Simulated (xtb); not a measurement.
xtb input (GFN2-xTB):

```bash
xtb mol.xyz --gfn 2 --sp --chrg -1 --uhf 0
```
mol.xyz:
```
4

C     -0.18304254     0.00476490     0.95552267
Cl     0.02009756     1.53307264    -0.21289176
Cl    -0.00577673    -1.53459387    -0.20255081
H      0.85480124    -0.00272854     1.32938764
```

Output:

```
           -------------------------------------------------
          |                Calculation Setup                |
           -------------------------------------------------

           -------------------------------------------------
          |                 G F N 2 - x T B                 |
           -------------------------------------------------

        Reference                      10.1021/acs.jctc.8b01176
      * Hamiltonian:
        H0-scaling (s, p, d)           1.850000    2.230000    2.230000
        zeta-weighting                 0.500000
      * Dispersion:
        s8                             2.700000
        a1                             0.520000
        a2                             5.000000
        s9                             5.000000
      * Repulsion:
        kExp                           1.500000    1.000000
        rExp                           1.000000
      * Coulomb:
        alpha                          2.000000
        third order                    shell-resolved
        anisotropic                    true
        a3                             3.000000
        a5                             4.000000
        cn-shift                       1.200000
        cn-exp                         4.000000
        max-rad                        5.000000

          ...................................................
          :                      SETUP                      :
          :.................................................:
          :  # basis functions                  25          :
          :  # atomic orbitals                  23          :
          :  # shells                            9          :
          :  # electrons                        20          :
          :  max. iterations                   250          :
          :  Hamiltonian                  GFN2-xTB          :
          :  restarted?                      false          :
          :  GBSA solvation                  false          :
          :  PC potential                    false          :
          :  electronic temp.          300.0000000     K    :
          :  accuracy                    1.0000000          :
          :  -> integral cutoff          0.2500000E+02      :
          :  -> integral neglect         0.1000000E-07      :
          :  -> SCF convergence          0.1000000E-05 Eh   :
          :  -> wf. convergence          0.1000000E-03 e    :
          :  Broyden damping             0.4000000          :
          :  net charge                         -1          :
          :  unpaired electrons                  0          :
          ...................................................

 iter      E             dE          RMSdq      gap      omega  full diag
   1    -11.8585964 -0.118586E+02  0.929E+00    4.06       0.0  T
   2    -11.9246777 -0.660813E-01  0.363E+00    4.47       1.0  T
   3    -11.9266968 -0.201909E-02  0.256E+00    4.42       1.0  T
   4    -11.9294097 -0.271287E-02  0.570E-01    4.48       1.0  T
   5    -11.9278052  0.160446E-02  0.891E-01    4.46       1.0  T
   6    -11.9291706 -0.136535E-02  0.605E-01    4.47       1.0  T
   7    -11.9298026 -0.632061E-03  0.403E-01    4.47       1.0  T
   8    -11.9303278 -0.525163E-03  0.774E-02    4.46       1.0  T
   9    -11.9303391 -0.113193E-04  0.434E-02    4.46       1.2  T
  10    -11.9303445 -0.537833E-05  0.111E-02    4.46       4.5  T
  11    -11.9303448 -0.365849E-06  0.398E-03    4.46      12.6  T
  12    -11.9303449 -0.474378E-07  0.932E-04    4.46      53.6  T
  13    -11.9303449 -0.405233E-09  0.539E-04    4.46      92.7  T

   *** convergence criteria satisfied after 13 iterations ***

         #    Occupation            Energy/Eh            Energy/eV
      -------------------------------------------------------------
         1        2.0000           -0.8631449             -23.4874
       ...           ...                  ...                  ...
         4        2.0000           -0.2763932              -7.5210
         5        2.0000           -0.2759444              -7.5088
         6        2.0000           -0.2460542              -6.6955
         7        2.0000           -0.2303297              -6.2676
         8        2.0000           -0.2223826              -6.0513
         9        2.0000           -0.2221408              -6.0448
        10        2.0000           -0.1688001              -4.5933 (HOMO)
        11                         -0.0050199              -0.1366 (LUMO)
        12                          0.0200918               0.5467
        13                          0.2297602               6.2521
        14                          0.2314229               6.2973
        15                          0.2317600               6.3065
       ...                                ...                  ...
        23                          0.3777805              10.2799
      -------------------------------------------------------------
                  HL-Gap            0.1637802 Eh            4.4567 eV
             Fermi-level           -0.0869100 Eh           -2.3649 eV

 SCC (total)                   0 d,  0 h,  0 min,  0.013 sec
 SCC setup                      ...        0 min,  0.000 sec (  0.467%)
 Dispersion                     ...        0 min,  0.000 sec (  0.143%)
 classical contributions        ...        0 min,  0.000 sec (  0.067%)
 integral evaluation            ...        0 min,  0.005 sec ( 37.121%)
 iterations                     ...        0 min,  0.003 sec ( 21.392%)
 molecular gradient             ...        0 min,  0.005 sec ( 39.941%)
 printout                       ...        0 min,  0.000 sec (  0.726%)

         :::::::::::::::::::::::::::::::::::::::::::::::::::::
         ::                     SUMMARY                     ::
         :::::::::::::::::::::::::::::::::::::::::::::::::::::
         :: total energy             -11.913043577888 Eh    ::
         :: gradient norm              0.041827008330 Eh/a0 ::
         :: HOMO-LUMO gap              4.456687235852 eV    ::
         ::.................................................::
         :: SCC energy               -11.930344812193 Eh    ::
         :: -> isotropic ES            0.117220853475 Eh    ::
         :: -> anisotropic ES         -0.009725334573 Eh    ::
         :: -> anisotropic XC         -0.000057518994 Eh    ::
         :: -> dispersion             -0.002456659810 Eh    ::
         :: repulsion energy           0.017301234304 Eh    ::
         :: add. restraining           0.000000000000 Eh    ::
         :: total charge              -1.000000000000 e     ::
         :::::::::::::::::::::::::::::::::::::::::::::::::::::

           -------------------------------------------------
          |                Property Printout                |
           -------------------------------------------------

    * Orbital Energies and Occupations

         #    Occupation            Energy/Eh            Energy/eV
      -------------------------------------------------------------
         1        2.0000           -0.8631449             -23.4874
         2        2.0000           -0.8617728             -23.4500
         3        2.0000           -0.3763988             -10.2423
         4        2.0000           -0.2763932              -7.5210
         5        2.0000           -0.2759444              -7.5088
         6        2.0000           -0.2460542              -6.6955
         7        2.0000           -0.2303297              -6.2676
         8        2.0000           -0.2223826              -6.0513
         9        2.0000           -0.2221408              -6.0448
        10        2.0000           -0.1688001              -4.5933 (HOMO)
        11                         -0.0050199              -0.1366 (LUMO)
Note: The following floating-point exceptions are signalling: IEEE_UNDERFLOW_FLAG IEEE_DENORMAL
normal termination of xtb
        12                          0.0200918               0.5467
        13                          0.2297602               6.2521
        14                          0.2314229               6.2973
        15                          0.2317600               6.3065
        16                          0.2319729               6.3123
        17                          0.2333508               6.3498
        18                          0.2346986               6.3865
        19                          0.2348218               6.3898
        20                          0.2378207               6.4714
        21                          0.2822254               7.6797
       ...                                ...                  ...
        23                          0.3777805              10.2799
      -------------------------------------------------------------
                  HL-Gap            0.1637802 Eh            4.4567 eV
             Fermi-level           -0.0869100 Eh           -2.3649 eV

     #   Z          covCN         q      C6AA      α(0)
     1   6 C        2.641    -0.123    31.115     9.125
     2  17 Cl       0.901    -0.428   113.154    16.274
     3  17 Cl       0.901    -0.428   113.154    16.274
     4   1 H        0.923    -0.021     3.442     2.902

 Mol. C6AA /au·bohr⁶  :        823.852284
 Mol. C8AA /au·bohr⁸  :      30221.464955
 Mol. α(0) /au        :         44.574037

Wiberg/Mayer (AO) data.
largest (>0.10) Wiberg bond orders for each atom

 ---------------------------------------------------------------------------
     #   Z sym  total        # sym  WBO       # sym  WBO       # sym  WBO
 ---------------------------------------------------------------------------
     1   6 C    2.675 --     4 H    0.997     2 Cl   0.839     3 Cl   0.839
     2  17 Cl   0.864 --     1 C    0.839
     3  17 Cl   0.864 --     1 C    0.839
     4   1 H    1.000 --     1 C    0.997
 ---------------------------------------------------------------------------

Topologies differ in total number of bonds
Writing topology from bond orders to xtbtopo.mol

molecular dipole:
                 x           y           z       tot (Debye)
 q only:       -0.002       0.000       0.062
   full:        0.402      -0.004      -0.113       1.062
molecular quadrupole (traceless):
                xx          xy          yy          xz          yz          zz
 q only:        3.859      -0.090      -6.827      -0.003       0.033       2.967
  q+dip:        5.767      -0.116      -8.604       1.688       0.024       2.837
   full:        4.684      -0.100      -7.829       1.689       0.023       3.145

           -------------------------------------------------
          | TOTAL ENERGY              -11.913043577888 Eh   |
          | GRADIENT NORM               0.041827008330 Eh/α |
          | HOMO-LUMO GAP               4.456687235852 eV   |
           -------------------------------------------------

------------------------------------------------------------------------
------------------------------------------------------------------------
 total:
 SCF:
```

It need not be the lowest isomer of its formula. Whether it binds its extra electron was not tested at this geometry.
